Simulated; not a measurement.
# BH3O (triplet): one geometry, many settings at distance B1–H4 along a hydrogen transfer = 1.799 Å

What do other methods and options give for BH3O (triplet) at this geometry, and how long do they take?

Computed with an electronic-structure code, Gaussian basis. Level: the settings change from run to run.

17 further runs of the same task are left out: 8 for a known fault of the program, 1 for a mislabelled method, 8 that didn't finish.

### Step 1. What is computed

The geometry derives from fragments relaxed apart (PBE0/def2-TZVP) and kept rigid, so it is no stationary point. A hydrogen atom is moved between rigid fragments.

5 atoms, charge 0, spin multiplicity 3.

Atoms are counted from 1 here; the program's logs count them from 0.

Bond lengths: B1–H2 1.193 Å, B1–H3 1.193 Å, H4–O5 0.990 Å. Angles: H2–B1–H3 120.0°.

### Step 2. HF/6-31G*

The input, in.yaml:

```yaml
crystal:
  periodic: [false, false, false]
  atoms:
    - {symbol: B, position_ang: [-1.516134, 0.000000, 0.000000]}
    - {symbol: H, position_ang: [-2.112867, 1.033571, 0.000000]}
    - {symbol: H, position_ang: [-2.112867, -1.033571, 0.000000]}
    - {symbol: H, position_ang: [0.282866, 0.000000, 0.000000]}
    - {symbol: O, position_ang: [1.272866, 0.000000, 0.000000]}
basis:
  gaussian: {orbitals: "6-31G*"}
magnetization: {spin_polarized: false, initial_magnetization: 2}
hamiltonian: {xc: hf}
scf: {lower_state_search: off}
output: {forces: true, orbitals: {seedname: orbitals}}
```

Launch:

```
dft run in.yaml --threads 1 --pin off --events-out ev --progress --plain --max-ram 2393MiB
```

What it wrote:

```text
Functional definition: HF
  name "HF"
  cite "Fock, Z. Phys. 61, 126 (1930) doi:10.1007/BF01340294"
  parent pbe
  exchange = exact_x
  correlation = 0
these checks for a lower state are left out or cut short: stability, starts, cluster_reference, orbital_swaps, neighbouring_geometries, increment
360 factors; integrals over basis functions are off by at most 6.4e-4 eV
mean field evaluation 1: about -2734.2947 eV, gradient 5.1e1 eV
mean field evaluation 2: about -2734.2963 eV, gradient 5.1e1 eV
mean field evaluation 4: about -2751.0426 eV, gradient 9.7e0 eV
mean field evaluation 8: about -2751.5275 eV, gradient 3.2e-1 eV
mean field -2751.52919710 eV, -101.1168329398 hartree, gradient 1.6e-6 eV, S^2 2.000000; 0 other end points of the search recorded, 0 dependent functions left out
the calculation of the forces begins
reference -2751.52919710 eV, -101.1168329398 hartree; 9, 7 occupied and 27, 29 virtual orbitals, 360 factors
Total energy: -2751.52919710 eV, -101.1168329398 hartree
Atom 0 at    -1.516134     0.000000     0.000000 Å, force    -1.996497     0.000000     0.000000 eV/Å
Atom 1 at    -2.112867     1.033571     0.000000 Å, force     0.455056     0.001597     0.000000 eV/Å
Atom 2 at    -2.112867    -1.033571     0.000000 Å, force     0.455056    -0.001597    -0.000000 eV/Å
Atom 3 at     0.282866     0.000000     0.000000 Å, force     1.295292     0.000000     0.000000 eV/Å
Atom 4 at     1.272866     0.000000     0.000000 Å, force    -0.208906     0.000000    -0.000000 eV/Å
Dipole moment:    -0.548788    -0.000000    -0.000000 e Å
Checks for a lower state left out: stability, starts, cluster_reference, orbital_swaps, neighbouring_geometries, increment
```

Run time: 0.18 s. Hardware: 1 thread of Arm Neoverse V1, shared host.

### Step 3. CCSD/6-31G*

Edit in.yaml of step 2 so:

```diff
@@ -11,4 +11,3 @@
 magnetization: {spin_polarized: false, initial_magnetization: 2}
-hamiltonian: {xc: hf}
-scf: {lower_state_search: off}
-output: {forces: true, orbitals: {seedname: orbitals}}
+hamiltonian: {xc: {name: r2SCAN}}
+correlation: {method: ccsd, electrons: all, diis_vectors: 1}
```

Launched as before.

What it wrote, shortened:

```text
Functional definition: r2SCAN
  name "r2SCAN"
  cite "Furness, Kaplan, Ning, Perdew & Sun, J. Phys. Chem. Lett. 11, 8208 (2020) doi:10.1021/acs.jpclett.0c02405"
  cite "Furness, Kaplan, Ning, Perdew & Sun, J. Phys. Chem. Lett. 11, 9248 (2020) doi:10.1021/acs.jpclett.0c03077"
  parent r2scan
[...]
360 factors; integrals over basis functions are off by at most 6.4e-4 eV
[...]
mean field -2764.42628818 eV, -101.5907922952 hartree, gradient 3.7e-9 eV, S^2 2.000000; 2 other end points of the search recorded, 0 dependent functions left out
[...]
reference -2751.29469311 eV, -101.1082150774 hartree; 9, 7 occupied and 27, 29 virtual orbitals, 360 factors
second order -5.82138080 eV of doubles, -0.30661252 eV of singles
cycle   1  -6.58202754 eV  change   -4.5e-1 eV  update   5.7e-2
[...]
cycle  17  -6.81877018 eV  change   -4.5e-6 eV  update   1.0e-5
Total energy: -2758.11346329 eV, -101.3588002595 hartree
```

It took 9.5 s on 1 thread of Arm Neoverse V1, shared host.

From the report: correlation -6.8188 eV; T1 0.016; largest double amplitude 0.05. The orbitals are Kohn-Sham ones, so correlation energy and T1 don't compare with those on Hartree-Fock orbitals.

### Step 4. HF/6-31G

Edit in.yaml of step 3 so:

```diff
@@ -9,5 +9,6 @@
 basis:
-  gaussian: {orbitals: "6-31G*"}
-magnetization: {spin_polarized: false, initial_magnetization: 2}
-hamiltonian: {xc: {name: r2SCAN}}
-correlation: {method: ccsd, electrons: all, diis_vectors: 1}
+  gaussian: {orbitals: 6-31G}
+magnetization: {spin_polarized: true, initial_magnetization: 2}
+hamiltonian: {xc: hf}
+accuracy: high
+output: {forces: true, orbitals: {seedname: orbitals}}
```

Launched as before.

What it wrote, shortened:

```text
Functional definition: HF
  name "HF"
  cite "Fock, Z. Phys. 61, 126 (1930) doi:10.1007/BF01340294"
  parent pbe
[...]
507 factors; integrals over basis functions are off by at most 4.2e-9 eV
[...]
mean field -2750.93948849 eV, -101.0951615483 hartree, gradient 9.3e-8 eV, S^2 2.014499; 6 other end points of the search recorded, 0 dependent functions left out
[...]
reference -2750.93948849 eV, -101.0951615483 hartree; 9, 7 occupied and 15, 17 virtual orbitals, 507 factors
Total energy: -2750.93948849 eV, -101.0951615483 hartree
Atom 0 at    -1.516134     0.000000     0.000000 Å, force    -1.811101    -0.000000    -0.000000 eV/Å
Atom 1 at    -2.112867     1.033571     0.000000 Å, force     0.484446    -0.015274     0.000000 eV/Å
Atom 2 at    -2.112867    -1.033571     0.000000 Å, force     0.484446     0.015274     0.000000 eV/Å
Atom 3 at     0.282866     0.000000     0.000000 Å, force     0.144095    -0.000000    -0.000000 eV/Å
Atom 4 at     1.272866     0.000000     0.000000 Å, force     0.698115     0.000000     0.000000 eV/Å
Dipole moment:    -0.584736     0.000000    -0.000000 e Å
```

Wall time 0.45 s (1 thread of Arm Neoverse V1, shared host).

From the report: ⟨S²⟩ of the determinant 2.014 (pure triplet: 2.00).

### Step 5. BCCD(T) on UHF/cc-pVDZ

Edit in.yaml of step 4 so:

```diff
@@ -9,6 +9,5 @@
 basis:
-  gaussian: {orbitals: 6-31G}
+  gaussian: {orbitals: cc-pVDZ}
 magnetization: {spin_polarized: true, initial_magnetization: 2}
-hamiltonian: {xc: hf}
-accuracy: high
-output: {forces: true, orbitals: {seedname: orbitals}}
+correlation: {method: bccd_t, electrons: valence}
+scf: {lower_state_search: full}
```

Same command.

What it wrote, shortened:

```text
Functional definition: HF
  name "HF"
  cite "Fock, Z. Phys. 61, 126 (1930) doi:10.1007/BF01340294"
  parent pbe
[...]
390 factors; integrals over basis functions are off by at most 1.4e-3 eV
[...]
mean field -2752.10665921 eV, -101.1380542811 hartree, gradient 1.3e-6 eV, S^2 2.014144; 18 other end points of the search recorded, 0 dependent functions left out
determinant -2752.10665921 eV, -101.1380542811 hartree, with singles and doubles -2759.06096514 eV, -101.3936203103 hartree
determinant -2752.10531127 eV, -101.1380047450 hartree, with singles and doubles -2759.06266405 eV, -101.3936827442 hartree
determinant -2750.14715068 eV, -101.0660436709 hartree, with singles and doubles -2757.31100672 eV, -101.3293105244 hartree
determinant -2750.12634053 eV, -101.0652789117 hartree, with singles and doubles -2757.28544641 eV, -101.3283712004 hartree
determinant -2752.10665921 eV, -101.1380542811 hartree, with singles and doubles -2759.06125492 eV, -101.3936309593 hartree
determinant -2752.10531127 eV, -101.1380047450 hartree, with singles and doubles -2759.06284868 eV, -101.3936895292 hartree
2 core orbitals not correlated: weight in the atoms' cores, before any rotation towards them, 1.000 or more for the frozen orbitals, at most 0.000 for the correlated occupied ones
reference -2752.10531127 eV, -101.1380047450 hartree; 7, 5 occupied and 34, 36 virtual orbitals, 390 factors
second order -6.01703405 eV of doubles, -0.00000000 eV of singles
cycle   1  -6.95178910 eV  change    5.7e-3 eV  update   3.7e-3
[...]
cycle   7  -6.95112571 eV  change   -3.4e-7 eV  update   6.4e-6
perturbative correction -0.10512393 eV, -0.0038632331 hartree
Total energy: -2759.16156090 eV, -101.3973171363 hartree
```

It took 5.5 s on 1 thread of Arm Neoverse V1, shared host.

From the report: ⟨S²⟩ of the determinant 2.014 (pure triplet: 2.00); correlation -7.0562 eV; largest double amplitude 0.04.

### Step 6. The runs in one table

Where basis and cores are those of an earlier UCCSDT(Q)/cc-pVDZ run (-2759.1878 eV), and the state is the same kind, the miss against it is given.

```
                           level  correlated  functions  energy (eV)  from UCCSDT(Q) (meV)    time
                       HF/6-31G*                     36   -2751.5292                        0.18 s
CCSD/6-31G* (on r2SCAN orbitals)         all         36   -2758.1135                         9.5 s
                        HF/6-31G                     24   -2750.9395                        0.45 s
          BCCD(T) on UHF/cc-pVDZ     valence         43   -2759.1616                  26.3   5.5 s
```

### Step 7. What came out

```
quantity                                    value
    runs                                        4
quickest                        HF/6-31G*, 0.18 s
 slowest  CCSD/6-31G* (on r2SCAN orbitals), 9.5 s
```

**Reading.** Total energies in different bases, with other cores or another treatment of relativity can't be set against each other. CCSD/6-31G* (on r2SCAN orbitals) took 53 times as long as HF/6-31G*; the jobs differ in more than the method.
